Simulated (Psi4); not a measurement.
# CS (carbon monosulfide) at BLYP/cc-pVTZ

What is the vertical ionisation energy of CS (carbon monosulfide) at BLYP/cc-pVTZ? 

The calculation is run with Psi4 1.11.

7 further runs of the same task are left out: 5 that didn't finish, 2 set aside as unsound or not needed.

**The experiment to reproduce.**

NIST CCCBDB quotes, for the gas: dipole moment 1.98 D.

How close the calculation comes is told below.

## 1. Starting point

The species is CS (2 atoms), meant as a singlet with charge 0. SMILES: `[C-]#[S+]`. Geometry: the measured bond length.

Bond lengths: C1–S2 1.535 Å.

## 2. Energy and forces at BLYP/cc-pVTZ

The input, input.json:

```json
{
 "schema_name": "qcschema_input",
 "schema_version": 1,
 "molecule": {
  "schema_name": "qcschema_molecule",
  "schema_version": 2,
  "symbols": ["C", "S"],
  "geometry": [0.0, 0.0, 0.0, 0.0, 0.0, 2.90061811],
  "molecular_charge": 0,
  "molecular_multiplicity": 1,
  "fix_symmetry": "c1",
  "fix_com": true,
  "fix_orientation": true
 },
 "driver": "gradient",
 "model": {
  "method": "blyp",
  "basis": "cc-pVTZ"
 },
 "keywords": {
  "reference": "rks",
  "puream": true,
  "e_convergence": 1e-09,
  "d_convergence": 1e-08,
  "scf_type": "pk",
  "dft_radial_points": 99,
  "dft_spherical_points": 590,
  "scf_properties": ["LOWDIN_CHARGES", "DIPOLE", "QUADRUPOLE"]
 }
}
```

The run is started by

```sh
psi4 --qcschema input.json -n 1 --memory 1600MB
```

stdout:

```text
[...]
  Running in c1 symmetry.
[...]
  Nuclear repulsion =   33.096394064780903
[...]
  Multiplicity = 1
[...]
  Nalpha       = 11
  Nbeta        = 11
[...]
    Number of basis functions: 64
[...]
   @RKS iter   1:  -435.93856708644563    1.63266e-02   1.17693e-02 DIIS/ADIIS
[...]
   @RKS iter  10:  -436.23891292578901   -2.18279e-11   3.87862e-09 DIIS
[...]
    Orbital Energies [Eh]
    ---------------------
    Doubly Occupied:
       1A    -88.192591     2A     -9.999678     3A     -7.728641
       4A     -5.755700     5A     -5.755700     6A     -5.754161
       7A     -0.759375     8A     -0.469282     9A     -0.318295
      10A     -0.318295    11A     -0.263928
[...]
  @RKS Final Energy:  -436.23891292578901
   => Energetics <=
    Nuclear Repulsion Energy =             33.0963940647809025
    One-Electron Energy =                -665.9473267597625181
    Two-Electron Energy =                 227.5636446323760538
    DFT Exchange-Correlation Energy =     -30.9516248631835005
    Empirical Dispersion Energy =           0.0000000000000000
    VV10 Nonlocal Energy =                  0.0000000000000000
    Total Energy =                       -436.2389129257890090
[...]
 Multipole Moments:
 ------------------------------------------------------------------------------------
     Multipole            Electronic (a.u.)      Nuclear  (a.u.)        Total (a.u.)
 ------------------------------------------------------------------------------------
 L = 1.  Multiply by 2.5417464519 to convert [e a0] to [Debye]
 Dipole X            :         -0.0000000            0.0000000           -0.0000000
 Dipole Y            :         -0.0000000            0.0000000           -0.0000000
 Dipole Z            :        -45.6514139           46.4098898            0.7584758
 Magnitude           :                                                    0.7584758
 L = 2.  Multiply by 1.3450342976 to convert [e a0^2] to [Debye ang]
 Quadrupole XX       :        -13.4609016            0.0000000          -13.4609016
 Quadrupole XY       :          0.0000000            0.0000000            0.0000000
[...]
  -Total Gradient:
     Atom            X                  Y                   Z
    ------   -----------------  -----------------  -----------------
       1       -0.000000000000     0.000000000000     0.018712005684
       2        0.000000000000    -0.000000000000    -0.018711924632
[...]
```

The result, in JSON:

```text
{
 "driver": "gradient",
 "model": {
  "method": "blyp",
  "basis": "cc-pVTZ"
 },
 "success": true,
 "return_result": [-1.3188056706554819e-14, 1.8823736641147952e-14, 0.018712005684269895, 3.694287706989964e-15, -3.333592428880285e-13, -0.018711924632363708],
 "properties": {
  "calcinfo_nbasis": 64,
  "calcinfo_nmo": 64,
  "calcinfo_nalpha": 11,
  "calcinfo_nbeta": 11,
  "calcinfo_natom": 2,
  "nuclear_repulsion_energy": 33.0963940647809,
  "return_energy": -436.238912925789,
  "return_gradient": [-1.3188056706554819e-14, 1.8823736641147952e-14, 0.018712005684269895, 3.694287706989964e-15, -3.333592428880285e-13, -0.018711924632363708],
  "scf_one_electron_energy": -665.9473267597625,
  "scf_two_electron_energy": 227.56364463237605,
  "scf_xc_energy": -30.9516248631835,
  "scf_dipole_moment": [-1.2367895977026284e-14, -5.08106569166274e-15, 0.7584758107456864],
  "scf_total_energy": -436.238912925789,
  "scf_total_gradient": [-1.3188056706554819e-14, 1.8823736641147952e-14, 0.018712005684269895, 3.694287706989964e-15, -3.333592428880285e-13, -0.018711924632363708],
  "scf_iterations": 10
 }
}
```

Wall time 6.3 s (1 thread of Intel Xeon 6975P-C (Granite Rapids), shared host); peak memory 0.63 GiB.

## 3. The doublet cation: the energy at UBLYP/cc-pVTZ

The input, cs.json:

```json
{
 "schema_name": "qcschema_input",
 "schema_version": 1,
 "molecule": {
  "schema_name": "qcschema_molecule",
  "schema_version": 2,
  "symbols": ["C", "S"],
  "geometry": [0.0, 0.0, 0.0, 0.0, 0.0, 2.90061811],
  "molecular_charge": 1,
  "molecular_multiplicity": 2,
  "fix_symmetry": "c1",
  "fix_com": true,
  "fix_orientation": true
 },
 "driver": "energy",
 "model": {
  "method": "blyp",
  "basis": "cc-pVTZ"
 },
 "keywords": {
  "reference": "uks",
  "puream": true,
  "e_convergence": 1e-09,
  "d_convergence": 1e-08,
  "scf_type": "pk",
  "dft_radial_points": 99,
  "dft_spherical_points": 590,
  "maxiter": 200,
  "scf_properties": ["MAYER_INDICES", "LOWDIN_CHARGES", "WIBERG_LOWDIN_INDICES"]
 }
}
```

The run is started by

```sh
psi4 --qcschema cs.json -n 1 --memory 1600MB
```

stdout:

```text
[...]
  Running in c1 symmetry.
[...]
  Nuclear repulsion =   33.096394064780903
[...]
  Multiplicity = 2
[...]
  Nalpha       = 11
  Nbeta        = 10
[...]
    Number of basis functions: 64
[...]
   @UKS iter   1:  -435.71455135446030    2.40342e-01   7.15790e-03 ADIIS/DIIS
[...]
   @UKS iter  12:  -435.82678611331215   -6.25278e-13   1.35139e-09 DIIS
[...]
   @S^2 Observed:                7.731413873E-01
[...]
    Orbital Energies [Eh]
    ---------------------
    Alpha Occupied:
       1A    -88.548884     2A    -10.389994     3A     -8.074844
       4A     -6.105404     5A     -6.100975     6A     -6.100975
       7A     -1.084763     8A     -0.796499     9A     -0.649711
      10A     -0.626578    11A     -0.626578
    Alpha Virtual:
      12A     -0.437109    13A     -0.437109    14A     -0.218532
      15A     -0.048225    16A     -0.012089    17A     -0.012089
      18A      0.004421    19A      0.004421    20A      0.020975
      21A      0.039784    22A      0.062972    23A      0.062972
      24A      0.110255    25A      0.110255    26A      0.325038
[...]
  @UKS Final Energy:  -435.82678611331215
   => Energetics <=
    Nuclear Repulsion Energy =             33.0963940647809025
    One-Electron Energy =                -658.4942553136695551
    Two-Electron Energy =                 220.2044327543004556
    DFT Exchange-Correlation Energy =     -30.6333576187239807
    Empirical Dispersion Energy =           0.0000000000000000
    VV10 Nonlocal Energy =                  0.0000000000000000
    Total Energy =                       -435.8267861133121528
[...]
 Multipole Moments:
 ------------------------------------------------------------------------------------
     Multipole            Electronic (a.u.)      Nuclear  (a.u.)        Total (a.u.)
 ------------------------------------------------------------------------------------
 L = 1.  Multiply by 2.5417464519 to convert [e a0] to [Debye]
 Dipole X            :          0.0000000            0.0000000            0.0000000
 Dipole Y            :         -0.0000000            0.0000000           -0.0000000
 Dipole Z            :        -44.5112409           46.4098898            1.8986489
 Magnitude           :                                                    1.8986489
[...]
```

The result, in JSON:

```text
{
 "driver": "energy",
 "model": {
  "method": "blyp",
  "basis": "cc-pVTZ"
 },
 "success": true,
 "return_result": -435.82678611331215,
 "properties": {
  "calcinfo_nbasis": 64,
  "calcinfo_nmo": 64,
  "calcinfo_nalpha": 11,
  "calcinfo_nbeta": 10,
  "calcinfo_natom": 2,
  "nuclear_repulsion_energy": 33.0963940647809,
  "return_energy": -435.82678611331215,
  "scf_one_electron_energy": -658.4942553136696,
  "scf_two_electron_energy": 220.20443275430046,
  "scf_xc_energy": -30.63335761872398,
  "scf_dipole_moment": [1.4252911348271347e-14, -2.448837303650846e-14, 1.8986488998227458],
  "scf_total_energy": -435.82678611331215,
  "scf_iterations": 12
 }
}
```

Wall time 5.7 s (1 thread of Intel Xeon 6975P-C (Granite Rapids), shared host); peak memory 0.63 GiB.

## 4. Results

At BLYP/cc-pVTZ:

```
                                          quantity          value
                          singlet CS: total energy  -436.23891 Eh
                         singlet CS: dipole moment         1.93 D
                           singlet CS: HOMO energy       -7.18 eV
                           singlet CS: LUMO energy       -3.13 eV
                         singlet CS: HOMO–LUMO gap        4.05 eV
              singlet CS: largest force on an atom     0.962 eV/Å
                      doublet cation: total energy  -435.82679 Eh
doublet cation: HOMO energy (highest over α and β)      -16.83 eV
 doublet cation: LUMO energy (lowest over α and β)      -15.05 eV
                              doublet cation: ⟨S²⟩          0.773
vertical ionisation energy (to the doublet cation)      11.215 eV
```

**Reading.** Removing an electron at fixed nuclei costs 11.21 eV (1082 kJ/mol). The largest force (singlet CS) is 0.96 eV/Å: the shape isn't a stationary point for this species at this level. −ε(HOMO) before ionisation, 7.18 eV, is 4.03 eV below this ionisation energy. At BLYP/cc-pVTZ: The measured dipole moment is 1.98 D (NIST CCCBDB); the computed value is 0.05 D (2.6 %) too low.
